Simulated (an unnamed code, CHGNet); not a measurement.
## Rock-salt MgSe, enthalpy of formation

Reference value: -1.52 eV/atom (measured, 298 K, not corrected to a static lattice; as tabulated in Zhang et al. (2018), doi:10.1038/s41524-018-0065-z).

```csv
level (code),value (eV/atom),difference (eV/atom)
CHGNet-r²SCAN,-1.472,+0.048
LDA (unnamed code),-1.293,+0.227
PBE (unnamed code),-1.241,+0.279
PBE-D3(BJ) (unnamed code),-1.302,+0.218
PBE-D4 (unnamed code),-1.322,+0.198
rVV10 (unnamed code),-1.243,+0.277
r²SCAN (unnamed code),-1.462,+0.058
r²SCAN-D4 (unnamed code),-1.493,+0.027
r²SCANh (unnamed code),-1.499,+0.021
```

Once the reference is moved by up to 0.050 eV/atom (a margin picked here for doubts on the reference and the settings, and for temperature and zero-point motion) and values within 0.010 eV/atom count as equal, the nearest can be r²SCANh (+0.021 eV/atom), r²SCAN-D4 (+0.027 eV/atom), CHGNet-r²SCAN (+0.048 eV/atom) or r²SCAN (+0.058 eV/atom). By the same margin the farthest can be PBE (+0.279 eV/atom) or rVV10 (+0.277 eV/atom).

The reference isn't brought to a static lattice, while the calculations are for one, so the differences are not the levels' errors alone.  PBE-D4, r²SCAN-D4: a distance lies near a switch of the dispersion term, which can move the cell. Each level is taken at its own relaxed cell. The unnamed code's density-functional and Hartree–Fock values are scalar-relativistic unless marked +SOC, with PAW data made under PBE.

Machine-learned potentials (CHGNet-r²SCAN) are trained on DFT data: a solid inside that data is no test of them.

Differences are worked out from the printed values.

The unnamed code is a first-principles code.
